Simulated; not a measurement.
**Question.** InS in space group Pnnm (No. 58; In on 4g, S on 4g) is relaxed with plane-wave PAW HSE06. What lattice parameters of the conventional cell result?

**Answer.** a = 4.883 Å, b = 10.569 Å, c = 3.959 Å.

**Question.** Give the free coordinates with the occupied sites.

**Answer.** In one choice of origin and axes:

```json
[
 {"atom": "In", "site": "4g", "symmetry": "..m", "x": "0.1221", "y": "0.1201", "z": "0.0000"},
 {"atom": "S", "site": "4g", "symmetry": "..m", "x": "0.0616", "y": "0.6574", "z": "0.0000"}
]
```

**Question.** Is it a metal or does it have a gap at this level?

**Answer.** A gap of 2.52 eV, indirect.

Measured, for comparison: gap (eV) 2.09 [optical gap; room temperature; as given in Pallavi Kushwaha, Anuradha Patra, E. Anjali et al., Optical Materials (2013), arXiv:1309.7485] against 2.52 (no spin–orbit coupling). The calculation is for a static lattice.

The first step of the workflow began from a Materials Project structure, measured or hypothetical; the Crystallography Open Database files this formula in space group No. 58, but the cells were not matched. Whether it is the stable phase at ambient conditions was not checked. The HSE06 relaxation kept the symmetry of its start; whether a distortion lowers the energy is not shown. The hybrid was solved on a coarse mesh, the path and, where they were found, the r²SCAN edge points; its band edges are the extreme levels among these. Scalar-relativistic: spin–orbit coupling is off unless named, which matters more the heavier the elements.

Potentials: the later of the program's two PAW sets.
